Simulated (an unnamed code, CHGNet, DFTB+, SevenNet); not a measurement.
**Elastic constant C12 of hcp Co: levels of theory against measurement**

Reference value: 165 GPa (measured, temperature not stated, no zero-point or thermal correction; as tabulated in Steinle-Neumann et al. (1999), arXiv:cond-mat/9904431).

```
level (code)            value (GPa)  cell (Å³/atom)  difference (%)
----------------------  -----------  --------------  --------------
GFN1-xTB (DFTB+)                144           10.35           -12.7
CHGNet-r²SCAN (CHGNet)          225           10.65             +36
SevenNet-0 (SevenNet)          60.3           10.78             -63
LDA (unnamed code)                    206           10.01             +25
PBE (unnamed code)                    169           10.86            +2.4
PBEsol (unnamed code)                 194           10.37           +17.6
```

The reference's temperature isn't stated, so close values are not ranked against it. Off by more than 25 % (a bound picked here): CHGNet-r²SCAN (+36 %), SevenNet-0 (-63 %).

The measured value isn't corrected to a static lattice, so vibrations enter the comparison. Spin-polarised runs: LDA (parallel moments), PBE (parallel moments), PBEsol (parallel moments). GFN1-xTB: run without spin polarisation, though hcp Co is a ferromagnet, and the method was fitted mainly to molecules. Each level is taken at its own relaxed cell. The unnamed code's density-functional and Hartree–Fock values are scalar-relativistic unless marked +SOC, with PAW data made under PBE.

Machine-learned potentials (CHGNet-r²SCAN, SevenNet-0) are trained on DFT data, which may include these solids.

Differences are worked out from the printed values.

The unnamed code is a first-principles code.
